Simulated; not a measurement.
# Al₂ (triplet): inputs that go wrong

3 inputs are run for Al₂ (triplet) as typed; the log has to tell whether the result can be used and what must change.

The runs use an electronic-structure code, Gaussian basis; the settings change from run to run.

15 further runs of the same task are left out: 3 that didn't finish, 12 set aside as unsound or not needed.

## Step 1: What is computed

The geometry is a PBE0/def2-TZVP stationary point (not a proven minimum).

2 atoms, charge 0, spin multiplicity 3.

Atoms are counted from 1 here; the program's logs count them from 0.

Bond lengths: Al1–Al2 2.479 Å.

Geometry (Å):

```xyz
2

Al    0.00000    0.00000    0.00000
Al    0.00000    0.00000    2.47884
```

## Step 2: Input 1

File in.yaml:

```yaml
crystal:
  periodic: [false, false, false]
  atoms:
    - {symbol: Al, position_ang: [0.000000, 0.000000, 0.000000]}
    - {symbol: Al, position_ang: [0.000000, 0.000000, 2.478843]}
basis:
  gaussian: {orbitals: cc-pCVTZ}
magnetization: {spin_polarized: false, initial_magnetization: 2}
correlation: {method: ccsd_t, frozen_orbitals: {Al: 20}}
output: {forces: true}
```

Run with:

```console
$ dft run in.yaml --threads 1 --pin off --events-out ev --progress --plain --max-ram 2393MiB
```

Output:

```text
Functional definition: HF
  name "HF"
  cite "Fock, Z. Phys. 61, 126 (1930) doi:10.1007/BF01340294"
  parent pbe
  exchange = exact_x
  correlation = 0
Error: the typed cores hold 40 orbitals of each spin, and the molecule has 14 alpha and 12 beta electrons, too few to fill them
```

It took 0.03 s on 1 thread of Arm Neoverse V2, shared host.

What is wrong: The run was refused. The frozen-orbital counts are incomplete or too large. Cure: leave frozen_orbitals out, or give each element a count that its core has.

## Step 3: Input 2

File in.yaml:

```yaml
crystal:
  periodic: [false, false, false]
  atoms:
    - {symbol: Al, position_ang: [0.000000, 0.000000, 0.000000]}
    - {symbol: Al, position_ang: [0.000000, 0.000000, 2.478843]}
basis:
  gaussian: {orbitals: "6-31++G**"}
magnetization: {spin_polarized: true, initial_magnetization: 2}
correlation: {method: ccsd, electrons: outside_noble_gas, diis_vectors: 2}
scf: {omitted_lower_state_checks: [cluster_reference]}
nroots: 3
```

Launched as before.

Output:

```text
Error: YAML parse error: error: line 11 column 1: unknown field `nroots`, expected one of crystal, accuracy, basis, kpoints, hamiltonian, magnetization, projection, total_charge, correlation, batch, efield, external_charges, scf, relax, neb, saddle, md, ramp, phonons, dielectric, real_time, elastic, magnetic_configurations, gw, evaluate, workflow, output, checkpoint, execution
  --> <input>:11:1
   |
 9 | correlation: {method: ccsd, electrons: outside_noble_gas, diis_ve…
10 | scf: {omitted_lower_state_checks: [cluster_reference]}
11 | nroots: 3
   | ^ unknown field `nroots`, expected one of crystal, accuracy, basis, kpoints, hamiltonian, magnetization, projection, total_charge, correlation, batch, efield, external_charges, scf, relax, neb, saddle, md, ramp, phonons, dielectric, real_time, elastic, magnetic_configurations, gw, evaluate, workflow, output, checkpoint, execution
```

Run time: 0.03 s. Hardware: 1 thread of Arm Neoverse V2, shared host.

What is wrong: The run was refused. The input holds a key that the program doesn't read here. To mend it, remove it or spell it as the reference does.

## Step 4: Input 3

File in.yaml:

```yaml
crystal:
  periodic: [false, false, false]
  atoms:
    - {symbol: Al, position_ang: [0.000000, 0.000000, 0.000000]}
    - {symbol: Al, position_ang: [0.000000, 0.000000, 2.478843]}
basis:
  gaussian: {orbitals: "6-31G*", fitting: {mean_field: def2-universal-jkfit}}
magnetization: {spin_polarized: false, initial_magnetization: 2}
correlation: {method: fic_mrcisd_q, electrons: outside_noble_gas, active_space: {window: {electrons: 4, orbitals: 4}, states: [{multiplicity: 3, irrep: 12, weights: [1]}]}}
```

Launched as before.

Output:

```text
Functional definition: HF
  name "HF"
  cite "Fock, Z. Phys. 61, 126 (1930) doi:10.1007/BF01340294"
  parent pbe
  exchange = exact_x
  correlation = 0
256 factors; integrals over basis functions are off by at most 6.2e-3 eV
mean field evaluation 1: about -13162.6472 eV, gradient 2.7e0 eV
mean field evaluation 2: about -13162.7607 eV, gradient 9.6e-1 eV
mean field evaluation 4: about -13162.7716 eV, gradient 7.9e-4 eV
mean field evaluation 8: about -13162.8636 eV, gradient 5.6e-1 eV
mean field evaluation 16: about -13162.7715 eV, gradient 8.8e-2 eV
mean field evaluation 32: about -13162.9174 eV, gradient 3.7e-1 eV
mean field -13162.94458844 eV, -483.7292914608 hartree, gradient 2.3e-6 eV, S^2 2.000000; 13 other end points of the search recorded, 0 dependent functions left out
reference -13162.94458844 eV, -483.7292914608 hartree; 14, 12 occupied and 24, 26 virtual orbitals, 256 factors
Error: the irrep 12 is not accepted for these orbitals, which take Ag, B3u, B2u, B1g, B1u, B2g, B3g, Au, or 1 to 8
```

It took 0.42 s on 1 thread of Arm Neoverse V2, shared host.

What is wrong: The run stopped with an error. The symmetry label isn't in the molecule's group. Cure: name an irrep that the log lists.

## Step 5: Summary

| input | level | ended | cause | time |
| --- | --- | --- | --- | --- |
| 1 | CCSD(T) on ROHF/cc-pCVTZ | refused | the frozen-orbital counts are incomplete or too large | 0.03 s |
| 2 | CCSD on UHF/6-31++G** | refused | the input holds a key that the program doesn't read here | 0.03 s |
| 3 | MRCISD+Q(4,4)/6-31G* | stopped by an error | the symmetry label isn't in the molecule's group | 0.42 s |

2 refused, 1 stopped by an error.
